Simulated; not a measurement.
**Cd, first-principles data**

Cd (hcp (Mg type), P6_3/mmc), a = 2.9735 Å, b = 2.9735 Å, c = 5.7223 Å, α = 90.00°, β = 90.00°, γ = 120.00°.

Space group P6_3/mmc (No. 194), hcp (Mg type); conventional cell a = b = 2.974 Å, c = 5.722 Å, α = β = 90.00°, γ = 120.00°.

Method: plane-wave PAW r²SCAN. Structure relaxed to zero pressure with the same functional. Other levels are named where they apply.

Cell and energy:

```yaml
volume_per_atom: 21.91 Å³
density: 8.52 g/cm³
```

Electronic structure:

```yaml
electronic_character: metallic (no gap)
Density of states at the Fermi level: 0.21 states/eV per atom (mean over ±0.08 eV)
```

Measured values beside these (the calculation is for a static lattice, so differences also hold thermal and zero-point effects unless the basis says static lattice):

| quantity | measured | r²SCAN | basis and source |
|---|---|---|---|
| V (Å³/atom) | 21.01 | 21.91 | static lattice; 0 K; as given in K. Lejaeghere, V. Van Speybroeck, G. Van Oost et al., Critical reviews in solid state and materials sciences (2013), arXiv:1204.2733 |

Symmetry was held in the r²SCAN relaxation. Axis ratios of metals converge slowly with the k-mesh, so a and c are less sure than the volume. Scalar-relativistic: spin–orbit coupling is off unless named, which matters more the heavier the elements.

Potentials: the later of the program's two PAW sets.
